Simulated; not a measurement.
## CuAu3: competing structures

Theory: DFT PBE, scalar-relativistic, plane waves, PAW. All cells share a 420 eV cutoff and Γ-centred k meshes spaced at most 0.3 Å⁻¹ (0.19 for metals, 2π included).

Temperature and zero-point effects are left out. The comparison covers the computed candidates alone. For metals, differences of a few meV/atom aren't resolved. Spin–orbit coupling is left out. No run is spin-polarised.

| # | started from | space group | atoms | V (Å³/atom) | ΔE (meV/atom) | gap on mesh (eV) |
| --- | --- | --- | --- | --- | --- | --- |
| 1 | database cell | Pm-3m (No. 221) | 4 | 16.6 | 0 | 0.00 |
| 2 | database cell | I4/mmm (No. 139) | 4 | 16.6 | 4 | 0.00 |
| 3 | database cell | P6_3/mmc (No. 194) | 8 | 16.6 | 6 | 0.00 |
| 4 | BiF3 (D0_3) type | Fm-3m (No. 225) | 4 | 16.7 | 42 | 0.00 |
| 5 | A15 type | Pm-3n (No. 223) | 8 | 17.3 | 147 | 0.00 |

The first two are tied within the noise. The first: Space group Pm-3m (No. 221), cubic, a = 4.046 Å. Around Cu lie 12 Au at 2.86 Å; Au is coordinated by 4 Cu at 2.86 Å and 8 Au at 2.86 Å. Its energy against the elements is -0.02 eV/atom. Energies over the elements count from the lowest elemental structures computed at the same level, with no empirical corrections.

```cif
data_structure
_symmetry_space_group_name_H-M 'Pm-3m'
_symmetry_Int_Tables_number 221
_cell_length_a 4.0460
_cell_length_b 4.0460
_cell_length_c 4.0460
_cell_angle_alpha 90.000
_cell_angle_beta 90.000
_cell_angle_gamma 90.000
_cell_volume 66.23
loop_
_atom_site_label
_atom_site_type_symbol
_atom_site_symmetry_multiplicity
_atom_site_Wyckoff_symbol
_atom_site_fract_x
_atom_site_fract_y
_atom_site_fract_z
_atom_site_occupancy
Cu1 Cu 1 a 0.00000 0.00000 0.00000 1
Au1 Au 3 c 0.00000 0.50000 0.50000 1
```

The second: Space group I4/mmm (No. 139), tetragonal, a = 4.033 Å, c = 8.165 Å. Cu has 12 Au at 2.85–2.87 Å; around Au on Wyckoff site d (2 atoms of the primitive cell) lie 8 Au at 2.85–2.87 Å and 4 Cu at 2.87 Å; around Au on Wyckoff site b (1 atom of the primitive cell) lie 4 Cu at 2.85 Å and 8 Au at 2.87 Å.

Run times: 10 of the runs behind this took 4.4 s to 6 min of wall time each (median 17 s), on 1 to 2 threads of various AMD EPYC, Arm Neoverse and Intel Xeon processors (where recorded). Launch command of the longest: `dft run input.yaml --threads 1 --pin off --max-ram 2560MiB --backend cpu --events-out ev --progress --plain --runs-dir out`. Some hosts were shared with other jobs. The program was a development build.
